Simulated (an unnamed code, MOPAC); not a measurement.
Spectroscopic constants of O2, multiplicity 3 (the spin of the measured ground state).

The constants come from a fifth-degree fit in 1/R (seven points, main isotopes). Runs in def2 and cc sets follow the lowest solution found near the PBE0 minimum.

Cores are frozen in the correlated methods. CBS(a, b) extrapolates the correlation energy as X⁻³ and adds the Hartree–Fock energy of set b. The state reached by PM3 isn't checked.

Programs: unnamed code (Gaussian orbitals); MOPAC for PM3 (differences of heats of formation).

D_e counts from each atom's lowest state at the same level, without counterpoise or zero-point energy.

```csv
level,r_e (Å),ω_e (cm⁻¹),ω_e x_e (cm⁻¹),D_e (eV)
PM3,1.169,(withheld),17,-
r2SCAN/def2-TZVPP,1.207,1624,10.0,5.63
B3LYP/def2-TZVPP,1.204,1637,9.9,5.37
PBE0/def2-TZVPP,1.193,1714,9.9,5.40
BHLYP/def2-TZVPP,1.179,1800,9.8,4.36
CAM-B3LYP/def2-TZVPP,1.195,1704,9.6,5.40
B2PLYP/def2-TZVPP,1.214,1542,13,5.31
"CCSD(T)/CBS(aug-cc-pVTZ, aug-cc-pVQZ)",(withheld),(withheld),11,-
```

Question: What belongs in the gaps?

Answer: 
- CCSD(T)/CBS(aug-cc-pVTZ, aug-cc-pVQZ), r_e (Å): 1.206
- CCSD(T)/CBS(aug-cc-pVTZ, aug-cc-pVQZ), ω_e (cm⁻¹): 1603
- PM3, ω_e (cm⁻¹): 2101

Measured for the ground state: r_e 1.2075 Å [Huber and Herzberg (1979), NIST Chemistry WebBook]. ω_e 1580.2 cm-1, ω_e x_e 11.951 cm-1, B_e 1.4456 cm-1, α_e 0.015931 cm-1 [Irikura, J. Phys. Chem. Ref. Data 36, 389 (2007)]. D_0 5.116 eV [from 0 K enthalpies of formation in NIST CCCBDB].

The unnamed code is a first-principles code.
